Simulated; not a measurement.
**H₂ClO (doublet): correlated methods under varied settings at distance Cl1–H2 along a hydrogen transfer = 1.884 Å**

Aim: run H₂ClO (doublet) at one geometry under a spread of methods and options, and see what each costs and gives.

Method: the settings change from run to run; program: unnamed code, Gaussian basis.

19 further runs of the same task are left out: 9 for a known fault of the program, 1 for a mislabelled method, 7 that didn't finish, 2 set aside as unsound or not needed.

### 1 The geometry

The geometry derives from fragments relaxed apart (PBE0/def2-TZVP) and kept rigid, so it is no stationary point. A hydrogen atom is moved between rigid fragments.

4 atoms, charge 0, spin multiplicity 2.

Atoms are counted from 1 here; the program's logs count them from 0.

Bond lengths: H2–O3 0.990 Å, O3–H4 0.973 Å. Angles: H2–O3–H4 105.0°.

### 2 CCSD(T) on UHF/cc-pVDZ

File in.yaml:

```yaml
crystal:
  periodic: [false, false, false]
  atoms:
    - {symbol: Cl, position_ang: [-1.970965, 0.234988, 0.000000]}
    - {symbol: H, position_ang: [-0.086965, 0.234988, 0.000000]}
    - {symbol: O, position_ang: [0.903035, 0.234988, 0.000000]}
    - {symbol: H, position_ang: [1.154894, -0.704963, 0.000000]}
basis:
  gaussian: {orbitals: cc-pVDZ}
magnetization: {spin_polarized: true, initial_magnetization: 1}
correlation: {method: ccsd_t, electrons: outside_noble_gas}
scf: {lower_state_search: off}
```

Run with:

```console
$ dft run in.yaml --threads 1 --pin off --events-out ev --progress --plain --max-ram 2393MiB
```

The program printed, shortened:

```text
Functional definition: HF
  name "HF"
  cite "Fock, Z. Phys. 61, 126 (1930) doi:10.1007/BF01340294"
  parent pbe
[...]
410 factors; integrals over basis functions are off by at most 1.5e-3 eV
[...]
mean field -14571.15149294 eV, -535.4799406843 hartree, gradient 3.4e-6 eV, S^2 0.756037; 0 other end points of the search recorded, 0 dependent functions left out
6 core orbitals not correlated: weight in the atoms' cores, before any rotation towards them, 1.000 or more for the frozen orbitals, at most 0.000 for the correlated occupied ones
reference -14571.15149294 eV, -535.4799406843 hartree; 8, 7 occupied and 28, 29 virtual orbitals, 410 factors
second order -8.64997281 eV of doubles, -0.00000000 eV of singles
cycle   1  -9.12759724 eV  change   -4.8e-1 eV  update   4.9e-2
[...]
cycle  10  -9.34734711 eV  change    6.7e-6 eV  update   1.7e-5
perturbative correction -0.13331610 eV, -0.0048992761 hartree
Total energy: -14580.63215615 eV, -535.8283486310 hartree
Checks for a lower state left out: stability, starts, cluster_reference, orbital_swaps, neighbouring_geometries, increment
```

Run time: 0.99 s. Hardware: 1 thread of Arm Neoverse V2, shared host.

From the report: ⟨S²⟩ of the determinant 0.756 (pure doublet: 0.75); correlation -9.4807 eV; T1 0.011; largest double amplitude 0.05.

### 3 MP2 on ROHF/cc-pVDZ

Changes to in.yaml since step 2:

```diff
@@ -9,4 +9,4 @@
   gaussian: {orbitals: cc-pVDZ}
-magnetization: {spin_polarized: true, initial_magnetization: 1}
-correlation: {method: ccsd_t, electrons: outside_noble_gas}
-scf: {lower_state_search: off}
+magnetization: {spin_polarized: false, initial_magnetization: 1}
+correlation: {method: mp2, electrons: outside_noble_gas}
+output: {forces: true}
```

The command is unchanged.

The program printed, shortened:

```text
Functional definition: HF
  name "HF"
  cite "Fock, Z. Phys. 61, 126 (1930) doi:10.1007/BF01340294"
  parent pbe
[...]
410 factors; integrals over basis functions are off by at most 1.5e-3 eV
[...]
mean field -14571.04070800 eV, -535.4758694129 hartree, gradient 4.6e-6 eV, S^2 0.750000; 12 other end points of the search recorded, 0 dependent functions left out
[...]
6 core orbitals not correlated: weight in the atoms' cores, before any rotation towards them, 1.000 or more for the frozen orbitals, at most 0.000 for the correlated occupied ones
reference -14571.04070800 eV, -535.4758694129 hartree; 8, 7 occupied and 28, 29 virtual orbitals, 410 factors
second order -8.70096625 eV of doubles, -0.07659558 eV of singles
[...]
Total energy: -14579.81826982 eV, -535.7984388602 hartree
Atom 0 at    -1.970965     0.234988     0.000000 Å, force    -1.354821     0.010194    -0.000000 eV/Å
Atom 1 at    -0.086965     0.234988     0.000000 Å, force     2.118115    -0.246152    -0.000000 eV/Å
Atom 2 at     0.903035     0.234988     0.000000 Å, force    -0.420895    -0.190649     0.000000 eV/Å
Atom 3 at     1.154894    -0.704963     0.000000 Å, force    -0.342399     0.426607     0.000000 eV/Å
Dipole moment:    -0.383822    -0.311203     0.000000 e Å
```

It took 3.1 s on 1 thread of Arm Neoverse V2, shared host.

### 4 BCCD(T) on ROHF/STO-3G

Changes to in.yaml since step 3:

```diff
@@ -8,5 +8,5 @@
 basis:
-  gaussian: {orbitals: cc-pVDZ}
+  gaussian: {orbitals: STO-3G, point_charges: [{charge: -0.50, position_ang: [4.681, -0.993, -0.660]}]}
 magnetization: {spin_polarized: false, initial_magnetization: 1}
-correlation: {method: mp2, electrons: outside_noble_gas}
+correlation: {method: bccd_t, electrons: all}
 output: {forces: true}
```

The command is unchanged.

The program printed, shortened:

```text
Functional definition: HF
  name "HF"
  cite "Fock, Z. Phys. 61, 126 (1930) doi:10.1007/BF01340294"
  parent pbe
[...]
183 factors; integrals over basis functions are off by at most 1.6e-5 eV
[...]
mean field -14408.25006837 eV, -529.4934237500 hartree, gradient 1.2e-6 eV, S^2 0.750000; 17 other end points of the search recorded, 0 dependent functions left out
[...]
determinant -14408.25006837 eV, -529.4934237500 hartree, with singles and doubles -14409.77342874 eV, -529.5494062111 hartree
determinant -14408.10816427 eV, -529.4882088705 hartree, with singles and doubles -14409.48660219 eV, -529.5388655296 hartree
determinant -14408.10815194 eV, -529.4882084172 hartree, with singles and doubles -14409.48660824 eV, -529.5388657521 hartree
determinant -14408.09944867 eV, -529.4878885779 hartree, with singles and doubles -14409.47762867 eV, -529.5385357590 hartree
[...]
determinant -14408.09944867 eV, -529.4878885779 hartree, with singles and doubles -14409.47604694 eV, -529.5384776313 hartree
[...]
reference -14408.25006837 eV, -529.4934237500 hartree; 14, 13 occupied and 2, 3 virtual orbitals, 183 factors
second order -1.06976008 eV of doubles, -0.01249143 eV of singles
cycle   1  -1.52532157 eV  change   -1.2e-3 eV  update   6.5e-3
[...]
cycle  19  -1.52042900 eV  change   -2.0e-8 eV  update   6.0e-8
perturbative correction -0.00659751 eV, -0.0002424542 hartree
[...]
Total energy: -14409.77709489 eV, -529.5495409393 hartree
Atom 0 at    -1.970965     0.234988     0.000000 Å, force    -0.675495    -0.040031     0.001241 eV/Å
Atom 1 at    -0.086965     0.234988     0.000000 Å, force    -1.830867    -0.690659    -0.008118 eV/Å
Atom 2 at     0.903035     0.234988     0.000000 Å, force     2.448588     3.617336     0.032149 eV/Å
Atom 3 at     1.154894    -0.704963     0.000000 Å, force     0.078560    -2.852587    -0.029699 eV/Å
Dipole moment:    -0.038353    -0.277583    -0.000040 e Å
```

Run time: 2.4 s. Hardware: 1 thread of Arm Neoverse V2, shared host.

From the report: correlation -1.5270 eV; largest double amplitude 0.06.

### 5 HF/def2-SVP

Changes to in.yaml since step 4:

```diff
@@ -8,5 +8,7 @@
 basis:
-  gaussian: {orbitals: STO-3G, point_charges: [{charge: -0.50, position_ang: [4.681, -0.993, -0.660]}]}
+  gaussian: {orbitals: def2-SVP}
 magnetization: {spin_polarized: false, initial_magnetization: 1}
-correlation: {method: bccd_t, electrons: all}
-output: {forces: true}
+hamiltonian: {xc: hf}
+accuracy: high
+scf: {lower_state_search: off}
+output: {orbitals: {seedname: orbitals}}
```

The command is unchanged.

The program printed:

```text
Functional definition: HF
  name "HF"
  cite "Fock, Z. Phys. 61, 126 (1930) doi:10.1007/BF01340294"
  parent pbe
  exchange = exact_x
  correlation = 0
these checks for a lower state are left out or cut short: stability, starts, cluster_reference, orbital_swaps, neighbouring_geometries, increment
749 factors; integrals over basis functions are off by at most 7.0e-9 eV
mean field evaluation 1: about -14562.9713 eV, gradient 3.3e1 eV
mean field evaluation 2: about -14562.9726 eV, gradient 3.3e1 eV
mean field evaluation 4: about -14564.4294 eV, gradient 1.8e1 eV
mean field evaluation 8: about -14565.1619 eV, gradient 9.6e-2 eV
mean field evaluation 16: about -14565.1618 eV, gradient 1.2e-8 eV
mean field -14565.16175013 eV, -535.2598216960 hartree, gradient 1.2e-8 eV, S^2 0.750000; 0 other end points of the search recorded, 0 dependent functions left out
reference -14565.16175013 eV, -535.2598216960 hartree; 14, 13 occupied and 28, 29 virtual orbitals, 749 factors
Total energy: -14565.16175013 eV, -535.2598216960 hartree
Checks for a lower state left out: stability, starts, cluster_reference, orbital_swaps, neighbouring_geometries, increment
```

Run time: 0.3 s. Hardware: 1 thread of Arm Neoverse V2, shared host.

### 6 NEVPT2(3,9)/cc-pVDZ

Changes to in.yaml since step 5:

```diff
@@ -8,7 +8,5 @@
 basis:
-  gaussian: {orbitals: def2-SVP}
+  gaussian: {orbitals: cc-pVDZ}
 magnetization: {spin_polarized: false, initial_magnetization: 1}
-hamiltonian: {xc: hf}
+correlation: {method: sc_nevpt2, electrons: valence, active_space: {window: {electrons: 3, orbitals: 9}}}
 accuracy: high
-scf: {lower_state_search: off}
-output: {orbitals: {seedname: orbitals}}
```

Launched as before.

The program printed, shortened:

```text
Functional definition: HF
  name "HF"
  cite "Fock, Z. Phys. 61, 126 (1930) doi:10.1007/BF01340294"
  parent pbe
[...]
823 factors; integrals over basis functions are off by at most 3.7e-9 eV
[...]
mean field -14571.04074873 eV, -535.4758709098 hartree, gradient 3.4e-8 eV, S^2 0.750000; 12 other end points of the search recorded, 0 dependent functions left out
reference -14571.04074873 eV, -535.4758709098 hartree; 14, 13 occupied and 28, 29 virtual orbitals, 823 factors
state -14571.88015430 eV, -535.5067184955 hartree
state -14571.88015430 eV, -535.5067184955 hartree; corrected -14579.42415483 eV, -535.7839554013 hartree
Total energy: -14579.42415483 eV, -535.7839554013 hartree
```

It took 33 s on 1 thread of Arm Neoverse V2, shared host.

From the report: 162 determinants; active occupations 1.97, 1.00, 0.02, 0.00, 0.00, 0.00, 0.00, 0.00, 0.00.

### 7 CCSD(T) on UHF/cc-pVDZ

Changes to in.yaml since step 6:

```diff
@@ -9,4 +9,4 @@
   gaussian: {orbitals: cc-pVDZ}
-magnetization: {spin_polarized: false, initial_magnetization: 1}
-correlation: {method: sc_nevpt2, electrons: valence, active_space: {window: {electrons: 3, orbitals: 9}}}
-accuracy: high
+magnetization: {spin_polarized: true, initial_magnetization: 1}
+correlation: {method: ccsd_t, electrons: outside_noble_gas, diis_vectors: 2}
+output: {forces: true}
```

The command is unchanged.

The program printed, shortened:

```text
Functional definition: HF
  name "HF"
  cite "Fock, Z. Phys. 61, 126 (1930) doi:10.1007/BF01340294"
  parent pbe
[...]
410 factors; integrals over basis functions are off by at most 1.5e-3 eV
[...]
mean field -14571.15149294 eV, -535.4799406843 hartree, gradient 3.4e-6 eV, S^2 0.756037; 14 other end points of the search recorded, 0 dependent functions left out
determinant -14571.15149294 eV, -535.4799406843 hartree, with singles and doubles -14580.49765879 eV, -535.8234059443 hartree
determinant -14571.13193286 eV, -535.4792218648 hartree, with singles and doubles -14580.47007545 eV, -535.8223922753 hartree
determinant -14569.42458403 eV, -535.4164779523 hartree, with singles and doubles -14578.21283531 eV, -535.7394402302 hartree
determinant -14569.24886725 eV, -535.4100204798 hartree, with singles and doubles -14579.13606217 eV, -535.7733681916 hartree
[...]
reference -14571.15149294 eV, -535.4799406843 hartree; 8, 7 occupied and 28, 29 virtual orbitals, 410 factors
second order -8.64997281 eV of doubles, -0.00000000 eV of singles
cycle   1  -9.34736061 eV  change    4.3e-6 eV  update   1.8e-6
[...]
cycle  12  -9.34735948 eV  change    4.0e-9 eV  update   8.9e-9
perturbative correction -0.13331610 eV, -0.0048992764 hartree
[...]
the multipliers restart with 30 DIIS vectors
Total energy: -14580.63216852 eV, -535.8283490857 hartree
Atom 0 at    -1.970965     0.234988     0.000000 Å, force    -1.347769     0.008650     0.000000 eV/Å
Atom 1 at    -0.086965     0.234988     0.000000 Å, force     2.076294    -0.241325    -0.000000 eV/Å
Atom 2 at     0.903035     0.234988     0.000000 Å, force    -0.409766    -0.107069     0.000000 eV/Å
Atom 3 at     1.154894    -0.704963     0.000000 Å, force    -0.318759     0.339743    -0.000000 eV/Å
Dipole moment:    -0.369304    -0.306426    -0.000000 e Å
```

Wall time 31 s (1 thread of Arm Neoverse V2, shared host).

From the report: ⟨S²⟩ of the determinant 0.756 (pure doublet: 0.75); correlation -9.4807 eV; T1 0.011; largest double amplitude 0.05.

### 8 CISD/def2-SVPD

File in.yaml:

```yaml
crystal:
  periodic: [false, false, false]
  atoms:
    - {symbol: Cl, position_ang: [-1.970965, 0.234988, 0.000000]}
    - {symbol: H, position_ang: [-0.086965, 0.234988, 0.000000]}
    - {symbol: O, position_ang: [0.903035, 0.234988, 0.000000]}
    - {symbol: H, position_ang: [1.154894, -0.704963, 0.000000]}
basis:
  gaussian: {orbitals: def2-SVPD}
magnetization: {spin_polarized: false, initial_magnetization: 1}
correlation: {active_space: {ras: {orbitals: [7, 1, 52], electrons: 15, max_holes: 2, max_particles: 2}, fixed_orbitals: true}}
scf: {lower_state_search: off}
output: {forces: true}
```

Same command.

The program printed, shortened:

```text
Functional definition: HF
  name "HF"
  cite "Fock, Z. Phys. 61, 126 (1930) doi:10.1007/BF01340294"
  parent pbe
[...]
624 factors; integrals over basis functions are off by at most 1.2e-3 eV
[...]
mean field -14565.69168255 eV, -535.2792963535 hartree, gradient 3.6e-6 eV, S^2 0.750000; 0 other end points of the search recorded, 0 dependent functions left out
reference -14565.69168255 eV, -535.2792963535 hartree; 14, 13 occupied and 52, 53 virtual orbitals, 624 factors
state -14574.93903967 eV, -535.6191304594 hartree
[...]
Total energy: -14574.93903967 eV, -535.6191304594 hartree
Atom 0 at    -1.970965     0.234988     0.000000 Å, force    -1.379945     0.032092     0.000000 eV/Å
Atom 1 at    -0.086965     0.234988     0.000000 Å, force     2.351772    -0.077476    -0.000000 eV/Å
Atom 2 at     0.903035     0.234988     0.000000 Å, force    -0.768397    -0.775493    -0.000000 eV/Å
Atom 3 at     1.154894    -0.704963     0.000000 Å, force    -0.203430     0.820877     0.000000 eV/Å
Dipole moment:    -0.388796    -0.304436     0.000000 e Å
Checks for a lower state left out: starts, cluster_reference, orbital_swaps, neighbouring_geometries, increment
```

Wall time 49 s (1 thread of Arm Neoverse V2, shared host); peak memory 0.6 GiB.

From the report: 180,378 determinants.

### 9 The runs in one table

Where basis and cores are those of an earlier UCCSDT(Q)/cc-pVDZ run (-14580.6626 eV), and the state is the same kind, the miss against it is given.

```
                                         level         correlated  functions  energy (eV)  from UCCSDT(Q) (meV)    time
                        CCSD(T) on UHF/cc-pVDZ  outside noble gas         42  -14580.6322                  30.5  0.99 s
                           MP2 on ROHF/cc-pVDZ  outside noble gas         42  -14579.8183                 844.4   3.1 s
BCCD(T) on ROHF/STO-3G (beside a point charge)                all         16  -14409.7771                         2.4 s
                                   HF/def2-SVP                            42  -14565.1618                         0.3 s
                           NEVPT2(3,9)/cc-pVDZ            valence         42  -14579.4242                          33 s
                        CCSD(T) on UHF/cc-pVDZ  outside noble gas         42  -14580.6322                  30.5    31 s
                                CISD/def2-SVPD  outside noble gas         66  -14574.9390                          49 s
```

### 10 Results

| quantity | value |
| --- | --- |
| runs | 7 |
| quickest | HF/def2-SVP, 0.3 s |
| slowest | CISD/def2-SVPD, 49 s |

In words: Total energies in different bases, with other cores or another treatment of relativity can't be set against each other. CISD/def2-SVPD took 163 times as long as HF/def2-SVP; the jobs differ in more than the method. Among the correlated runs with a miss given, it spans +30 to +844 meV.
